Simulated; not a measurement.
# AlH₄+ (singlet): wB97M-V, B2PLYP, RKS PBE0 over a scan of the distance H2–H3, cc-pVDZ, part 2 of 3

Gaussian basis; cc-pVDZ, all electrons in the functionals, frozen cores in the correlation of double hybrids and RPA.

## Step 11: wB97M-V, 2.068 Å

Contents of in.yaml:

```yaml
crystal:
  periodic: [false, false, false]
  atoms:
    - {symbol: Al, position_ang: [0.000000, -0.042199, -0.118619]}
    - {symbol: H, position_ang: [0.000001, -0.426992, 1.922431]}
    - {symbol: H, position_ang: [-0.000001, 1.641008, 1.922431]}
    - {symbol: H, position_ang: [-0.000001, 1.494736, -0.334770]}
    - {symbol: H, position_ang: [0.000001, -1.579134, -0.334771]}
basis:
  gaussian: {orbitals: cc-pVDZ}
total_charge: 1
magnetization: {spin_polarized: true, initial_magnetization: 0}
hamiltonian: {xc: {name: wB97M-V}}
output: {orbitals: {seedname: orbitals}}
```

Command:

```sh
$ dft run in.yaml --threads 1 --pin off --events-out ev --progress --plain --max-ram 2393MiB
```

Standard output, cut to the lines that bear on the results:

```text
Functional definition: wB97M-V
  name "wB97M-V"
  cite "Mardirossian & Head-Gordon, J. Chem. Phys. 144, 214110 (2016) doi:10.1063/1.4952647"
  cite "Becke, J. Chem. Phys. 107, 8554 (1997) doi:10.1063/1.475007"
  cite "Vydrov & Van Voorhis, J. Chem. Phys. 133, 244103 (2010) doi:10.1063/1.3521275"
  # Of w^i u^j: cxij and so on, Table III.
[...]
  gx(w, u) = 1 - cx + cx01*u + cx10*w
[...]
352 factors; integrals over basis functions are off by at most 1.5e-3 eV
146 factors; integrals over basis functions are off by at most 1.8e-5 eV
[...]
mean field -6647.31509914 eV, -244.2843241813 hartree, gradient 1.6e-5 eV, S^2 0.570846; 3 other end points of the search recorded, 0 dependent functions left out
reference -6647.31514438 eV, -244.2843258440 hartree; 8, 8 occupied and 30, 30 virtual orbitals, 352 factors
Total energy: -6647.31514438 eV, -244.2843258440 hartree
```

Wall time 10 s (1 thread of Arm Neoverse V1, shared host).

From the report: ⟨S²⟩ of the determinant 0.571 (pure singlet: 0.00). The determinant is far from a pure spin state, so its energy mixes those of several spin states (harmless only where they are near-degenerate, as at dissociation).

From 0.770 Å: +407.9 kJ/mol.

## Step 12: wB97M-V, 2.596 Å

Contents of in.yaml:

```yaml
crystal:
  periodic: [false, false, false]
  atoms:
    - {symbol: Al, position_ang: [0.000000, -0.059359, -0.118619]}
    - {symbol: H, position_ang: [0.000001, -0.444152, 1.922431]}
    - {symbol: H, position_ang: [-0.000001, 2.151848, 1.922431]}
    - {symbol: H, position_ang: [-0.000001, 1.477576, -0.334770]}
    - {symbol: H, position_ang: [0.000001, -1.596294, -0.334771]}
basis:
  gaussian: {orbitals: cc-pVDZ}
total_charge: 1
magnetization: {spin_polarized: true, initial_magnetization: 0}
hamiltonian: {xc: {name: wB97M-V}}
output: {orbitals: {seedname: orbitals}}
```

The command is unchanged.

Standard output, cut to the lines that bear on the results:

```text
Functional definition: wB97M-V
  name "wB97M-V"
  cite "Mardirossian & Head-Gordon, J. Chem. Phys. 144, 214110 (2016) doi:10.1063/1.4952647"
  cite "Becke, J. Chem. Phys. 107, 8554 (1997) doi:10.1063/1.475007"
  cite "Vydrov & Van Voorhis, J. Chem. Phys. 133, 244103 (2010) doi:10.1063/1.3521275"
  # Of w^i u^j: cxij and so on, Table III.
[...]
  gx(w, u) = 1 - cx + cx01*u + cx10*w
[...]
352 factors; integrals over basis functions are off by at most 1.5e-3 eV
146 factors; integrals over basis functions are off by at most 1.9e-5 eV
[...]
mean field -6646.88572083 eV, -244.2685448196 hartree, gradient 1.3e-5 eV, S^2 0.866471; 3 other end points of the search recorded, 0 dependent functions left out
reference -6646.88576669 eV, -244.2685465050 hartree; 8, 8 occupied and 30, 30 virtual orbitals, 352 factors
Total energy: -6646.88576669 eV, -244.2685465050 hartree
```

Run time: 10 s. Hardware: 1 thread of Arm Neoverse V1, shared host.

From the report: ⟨S²⟩ of the determinant 0.866 (pure singlet: 0.00). The determinant is far from a pure spin state, so its energy mixes those of several spin states (harmless only where they are near-degenerate, as at dissociation).

From 0.770 Å: +449.3 kJ/mol.

## Step 13: B2PLYP, 0.607 Å

Contents of in.yaml:

```yaml
crystal:
  periodic: [false, false, false]
  atoms:
    - {symbol: Al, position_ang: [0.000000, 0.005284, -0.118619]}
    - {symbol: H, position_ang: [0.000000, -0.379509, 1.922431]}
    - {symbol: H, position_ang: [0.000000, 0.227491, 1.922431]}
    - {symbol: H, position_ang: [-0.000002, 1.542219, -0.334770]}
    - {symbol: H, position_ang: [0.000002, -1.531651, -0.334771]}
basis:
  gaussian: {orbitals: cc-pVDZ}
total_charge: 1
hamiltonian: {xc: {name: B2PLYP}}
correlation: {electrons: outside_noble_gas}
```

Same command.

Standard output, cut to the lines that bear on the results:

```text
Functional definition: B2PLYP
  name "B2PLYP"
  cite "Grimme, J. Chem. Phys. 124, 034108 (2006) doi:10.1063/1.2148954"
  cite "Becke, Phys. Rev. A 38, 3098 (1988) doi:10.1103/PhysRevA.38.3098"
  cite "Lee, Yang & Parr, Phys. Rev. B 37, 785 (1988) doi:10.1103/PhysRevB.37.785"
[...]
350 factors; integrals over basis functions are off by at most 1.5e-3 eV
[...]
mean field -6647.71141235 eV, -244.2988884233 hartree, gradient 3.6e-6 eV, S^2 0.000000; 0 other end points of the search recorded, 0 dependent functions left out
5 core orbitals not correlated: weight in the atoms' cores, before any rotation towards them, 1.000 or more for the frozen orbitals, at most 0.000 for the correlated occupied ones
reference -6647.71154897 eV, -244.2988934441 hartree; 3, 3 occupied and 30, 30 virtual orbitals, 350 factors
second order -2.60918270 eV of doubles, -0.00000000 eV of singles
Total energy: -6648.41602830 eV, -244.3247825819 hartree
```

Wall time 0.72 s (1 thread of Arm Neoverse V1, shared host).

## Step 14: B2PLYP, 0.693 Å

Contents of in.yaml:

```yaml
crystal:
  periodic: [false, false, false]
  atoms:
    - {symbol: Al, position_ang: [0.000000, 0.002489, -0.118619]}
    - {symbol: H, position_ang: [0.000000, -0.382304, 1.922431]}
    - {symbol: H, position_ang: [0.000000, 0.310696, 1.922431]}
    - {symbol: H, position_ang: [-0.000002, 1.539424, -0.334770]}
    - {symbol: H, position_ang: [0.000002, -1.534446, -0.334771]}
basis:
  gaussian: {orbitals: cc-pVDZ}
total_charge: 1
hamiltonian: {xc: {name: B2PLYP}}
correlation: {electrons: outside_noble_gas}
```

Launched as before.

Standard output, cut to the lines that bear on the results:

```text
Functional definition: B2PLYP
  name "B2PLYP"
  cite "Grimme, J. Chem. Phys. 124, 034108 (2006) doi:10.1063/1.2148954"
  cite "Becke, Phys. Rev. A 38, 3098 (1988) doi:10.1103/PhysRevA.38.3098"
  cite "Lee, Yang & Parr, Phys. Rev. B 37, 785 (1988) doi:10.1103/PhysRevB.37.785"
[...]
350 factors; integrals over basis functions are off by at most 1.4e-3 eV
[...]
mean field -6648.24026084 eV, -244.3183232468 hartree, gradient 2.3e-6 eV, S^2 0.000000; 0 other end points of the search recorded, 0 dependent functions left out
5 core orbitals not correlated: weight in the atoms' cores, before any rotation towards them, 1.000 or more for the frozen orbitals, at most 0.000 for the correlated occupied ones
reference -6648.24039688 eV, -244.3183282460 hartree; 3, 3 occupied and 30, 30 virtual orbitals, 350 factors
second order -2.65010620 eV of doubles, -0.00000000 eV of singles
Total energy: -6648.95592555 eV, -244.3446234398 hartree
```

It took 0.72 s on 1 thread of Arm Neoverse V1, shared host.

## Step 15: B2PLYP, 0.770 Å

Contents of in.yaml:

```yaml
crystal:
  periodic: [false, false, false]
  atoms:
    - {symbol: Al, position_ang: [0.000000, 0.000000, -0.118619]}
    - {symbol: H, position_ang: [0.000000, -0.384792, 1.922431]}
    - {symbol: H, position_ang: [0.000000, 0.384794, 1.922430]}
    - {symbol: H, position_ang: [0.000000, 1.536935, -0.334772]}
    - {symbol: H, position_ang: [0.000000, -1.536935, -0.334770]}
basis:
  gaussian: {orbitals: cc-pVDZ}
total_charge: 1
hamiltonian: {xc: {name: B2PLYP}}
correlation: {electrons: outside_noble_gas}
```

Same command.

Standard output, cut to the lines that bear on the results:

```text
Functional definition: B2PLYP
  name "B2PLYP"
  cite "Grimme, J. Chem. Phys. 124, 034108 (2006) doi:10.1063/1.2148954"
  cite "Becke, Phys. Rev. A 38, 3098 (1988) doi:10.1103/PhysRevA.38.3098"
  cite "Lee, Yang & Parr, Phys. Rev. B 37, 785 (1988) doi:10.1103/PhysRevB.37.785"
[...]
350 factors; integrals over basis functions are off by at most 1.6e-3 eV
[...]
mean field -6648.35877027 eV, -244.3226783881 hartree, gradient 1.4e-6 eV, S^2 0.000000; 0 other end points of the search recorded, 0 dependent functions left out
5 core orbitals not correlated: weight in the atoms' cores, before any rotation towards them, 1.000 or more for the frozen orbitals, at most 0.000 for the correlated occupied ones
reference -6648.35890597 eV, -244.3226833747 hartree; 3, 3 occupied and 30, 30 virtual orbitals, 350 factors
second order -2.68685586 eV of doubles, -0.00000000 eV of singles
Total energy: -6649.08435705 eV, -244.3493432103 hartree
```

Run time: 0.72 s. Hardware: 1 thread of Arm Neoverse V1, shared host.

## Step 16: B2PLYP, 0.826 Å

Contents of in.yaml:

```yaml
crystal:
  periodic: [false, false, false]
  atoms:
    - {symbol: Al, position_ang: [0.000000, -0.001833, -0.118619]}
    - {symbol: H, position_ang: [0.000001, -0.386626, 1.922431]}
    - {symbol: H, position_ang: [-0.000001, 0.439374, 1.922431]}
    - {symbol: H, position_ang: [-0.000002, 1.535102, -0.334770]}
    - {symbol: H, position_ang: [0.000002, -1.538768, -0.334771]}
basis:
  gaussian: {orbitals: cc-pVDZ}
total_charge: 1
hamiltonian: {xc: {name: B2PLYP}}
correlation: {electrons: outside_noble_gas}
```

Launched as before.

Standard output, cut to the lines that bear on the results:

```text
Functional definition: B2PLYP
  name "B2PLYP"
  cite "Grimme, J. Chem. Phys. 124, 034108 (2006) doi:10.1063/1.2148954"
  cite "Becke, Phys. Rev. A 38, 3098 (1988) doi:10.1103/PhysRevA.38.3098"
  cite "Lee, Yang & Parr, Phys. Rev. B 37, 785 (1988) doi:10.1103/PhysRevB.37.785"
[...]
352 factors; integrals over basis functions are off by at most 1.4e-3 eV
[...]
mean field -6648.31246298 eV, -244.3209766265 hartree, gradient 2.8e-6 eV, S^2 0.000000; 0 other end points of the search recorded, 0 dependent functions left out
5 core orbitals not correlated: weight in the atoms' cores, before any rotation towards them, 1.000 or more for the frozen orbitals, at most 0.000 for the correlated occupied ones
reference -6648.31259852 eV, -244.3209816076 hartree; 3, 3 occupied and 30, 30 virtual orbitals, 352 factors
second order -2.71446920 eV of doubles, -0.00000000 eV of singles
Total energy: -6649.04550521 eV, -244.3479154315 hartree
```

Run time: 0.72 s. Hardware: 1 thread of Arm Neoverse V1, shared host.

From 0.770 Å: +3.7 kJ/mol.

## Step 17: B2PLYP, 0.949 Å

Contents of in.yaml:

```yaml
crystal:
  periodic: [false, false, false]
  atoms:
    - {symbol: Al, position_ang: [0.000000, -0.005831, -0.118619]}
    - {symbol: H, position_ang: [0.000001, -0.390624, 1.922431]}
    - {symbol: H, position_ang: [-0.000001, 0.558376, 1.922431]}
    - {symbol: H, position_ang: [-0.000002, 1.531104, -0.334770]}
    - {symbol: H, position_ang: [0.000002, -1.542766, -0.334771]}
basis:
  gaussian: {orbitals: cc-pVDZ}
total_charge: 1
hamiltonian: {xc: {name: B2PLYP}}
correlation: {electrons: outside_noble_gas}
```

Same command.

Standard output, cut to the lines that bear on the results:

```text
Functional definition: B2PLYP
  name "B2PLYP"
  cite "Grimme, J. Chem. Phys. 124, 034108 (2006) doi:10.1063/1.2148954"
  cite "Becke, Phys. Rev. A 38, 3098 (1988) doi:10.1103/PhysRevA.38.3098"
  cite "Lee, Yang & Parr, Phys. Rev. B 37, 785 (1988) doi:10.1103/PhysRevB.37.785"
[...]
352 factors; integrals over basis functions are off by at most 1.4e-3 eV
[...]
mean field -6647.97863515 eV, -244.3087086800 hartree, gradient 5.1e-6 eV, S^2 0.000000; 0 other end points of the search recorded, 0 dependent functions left out
5 core orbitals not correlated: weight in the atoms' cores, before any rotation towards them, 1.000 or more for the frozen orbitals, at most 0.000 for the correlated occupied ones
reference -6647.97877041 eV, -244.3087136505 hartree; 3, 3 occupied and 30, 30 virtual orbitals, 352 factors
second order -2.77767517 eV of doubles, -0.00000000 eV of singles
Total energy: -6648.72874270 eV, -244.3362746241 hartree
```

It took 0.72 s on 1 thread of Arm Neoverse V1, shared host.

From 0.770 Å: +34.3 kJ/mol.

## Step 18: B2PLYP, 1.053 Å

Contents of in.yaml:

```yaml
crystal:
  periodic: [false, false, false]
  atoms:
    - {symbol: Al, position_ang: [0.000000, -0.009211, -0.118619]}
    - {symbol: H, position_ang: [0.000001, -0.394004, 1.922431]}
    - {symbol: H, position_ang: [-0.000001, 0.658996, 1.922431]}
    - {symbol: H, position_ang: [-0.000002, 1.527724, -0.334770]}
    - {symbol: H, position_ang: [0.000002, -1.546146, -0.334771]}
basis:
  gaussian: {orbitals: cc-pVDZ}
total_charge: 1
hamiltonian: {xc: {name: B2PLYP}}
correlation: {electrons: outside_noble_gas}
```

Launched as before.

Standard output, cut to the lines that bear on the results:

```text
Functional definition: B2PLYP
  name "B2PLYP"
  cite "Grimme, J. Chem. Phys. 124, 034108 (2006) doi:10.1063/1.2148954"
  cite "Becke, Phys. Rev. A 38, 3098 (1988) doi:10.1103/PhysRevA.38.3098"
  cite "Lee, Yang & Parr, Phys. Rev. B 37, 785 (1988) doi:10.1103/PhysRevB.37.785"
[...]
353 factors; integrals over basis functions are off by at most 1.4e-3 eV
[...]
mean field -6647.56137695 eV, -244.2933747240 hartree, gradient 7.9e-7 eV, S^2 0.000000; 0 other end points of the search recorded, 0 dependent functions left out
5 core orbitals not correlated: weight in the atoms' cores, before any rotation towards them, 1.000 or more for the frozen orbitals, at most 0.000 for the correlated occupied ones
reference -6647.56151255 eV, -244.2933797073 hartree; 3, 3 occupied and 30, 30 virtual orbitals, 353 factors
second order -2.83603213 eV of doubles, -0.00000000 eV of singles
Total energy: -6648.32724123 eV, -244.3215197171 hartree
```

It took 0.72 s on 1 thread of Arm Neoverse V1, shared host.

From 0.770 Å: +73.1 kJ/mol.

## Step 19: B2PLYP, 1.226 Å

Contents of in.yaml:

```yaml
crystal:
  periodic: [false, false, false]
  atoms:
    - {symbol: Al, position_ang: [0.000000, -0.014834, -0.118619]}
    - {symbol: H, position_ang: [0.000001, -0.399627, 1.922431]}
    - {symbol: H, position_ang: [-0.000001, 0.826373, 1.922431]}
    - {symbol: H, position_ang: [-0.000002, 1.522101, -0.334770]}
    - {symbol: H, position_ang: [0.000002, -1.551769, -0.334771]}
basis:
  gaussian: {orbitals: cc-pVDZ}
total_charge: 1
hamiltonian: {xc: {name: B2PLYP}}
correlation: {electrons: outside_noble_gas}
```

Launched as before.

Standard output, cut to the lines that bear on the results:

```text
Functional definition: B2PLYP
  name "B2PLYP"
  cite "Grimme, J. Chem. Phys. 124, 034108 (2006) doi:10.1063/1.2148954"
  cite "Becke, Phys. Rev. A 38, 3098 (1988) doi:10.1103/PhysRevA.38.3098"
  cite "Lee, Yang & Parr, Phys. Rev. B 37, 785 (1988) doi:10.1103/PhysRevB.37.785"
[...]
355 factors; integrals over basis functions are off by at most 1.4e-3 eV
[...]
mean field -6646.77242544 eV, -244.2643812906 hartree, gradient 9.8e-6 eV, S^2 0.000000; 0 other end points of the search recorded, 0 dependent functions left out
5 core orbitals not correlated: weight in the atoms' cores, before any rotation towards them, 1.000 or more for the frozen orbitals, at most 0.000 for the correlated occupied ones
reference -6646.77256187 eV, -244.2643863046 hartree; 3, 3 occupied and 30, 30 virtual orbitals, 355 factors
second order -2.94720994 eV of doubles, -0.00000000 eV of singles
Total energy: -6647.56830856 eV, -244.2936294559 hartree
```

Run time: 0.75 s. Hardware: 1 thread of Arm Neoverse V1, shared host.

From 0.770 Å: +146.3 kJ/mol.

## Step 20: B2PLYP, 1.396 Å

Contents of in.yaml:

```yaml
crystal:
  periodic: [false, false, false]
  atoms:
    - {symbol: Al, position_ang: [0.000000, -0.020359, -0.118619]}
    - {symbol: H, position_ang: [0.000001, -0.405152, 1.922431]}
    - {symbol: H, position_ang: [-0.000001, 0.990848, 1.922431]}
    - {symbol: H, position_ang: [-0.000002, 1.516576, -0.334770]}
    - {symbol: H, position_ang: [0.000002, -1.557294, -0.334771]}
basis:
  gaussian: {orbitals: cc-pVDZ}
total_charge: 1
magnetization: {spin_polarized: true, initial_magnetization: 0}
hamiltonian: {xc: {name: B2PLYP}}
correlation: {electrons: outside_noble_gas}
```

Launched as before.

Standard output, cut to the lines that bear on the results:

```text
Functional definition: B2PLYP
  name "B2PLYP"
  cite "Grimme, J. Chem. Phys. 124, 034108 (2006) doi:10.1063/1.2148954"
  cite "Becke, Phys. Rev. A 38, 3098 (1988) doi:10.1103/PhysRevA.38.3098"
  cite "Lee, Yang & Parr, Phys. Rev. B 37, 785 (1988) doi:10.1103/PhysRevB.37.785"
[...]
355 factors; integrals over basis functions are off by at most 1.5e-3 eV
[...]
mean field -6645.99435283 eV, -244.2357876497 hartree, gradient 1.8e-6 eV, S^2 0.000000; 2 other end points of the search recorded, 0 dependent functions left out
5 core orbitals not correlated: weight in the atoms' cores, before any rotation towards them, 1.000 or more for the frozen orbitals, at most 0.000 for the correlated occupied ones
reference -6645.99449205 eV, -244.2357927661 hartree; 3, 3 occupied and 30, 30 virtual orbitals, 355 factors
second order -3.07711662 eV of doubles, -0.00000000 eV of singles
Total energy: -6646.82531354 eV, -244.2663248927 hartree
```

Run time: 1.3 s. Hardware: 1 thread of Arm Neoverse V1, shared host.

From the report: ⟨S²⟩ of the determinant 0.000 (pure singlet: 0.00).

From 0.770 Å: +218.0 kJ/mol.

(Part 2 of 3 ends here.)
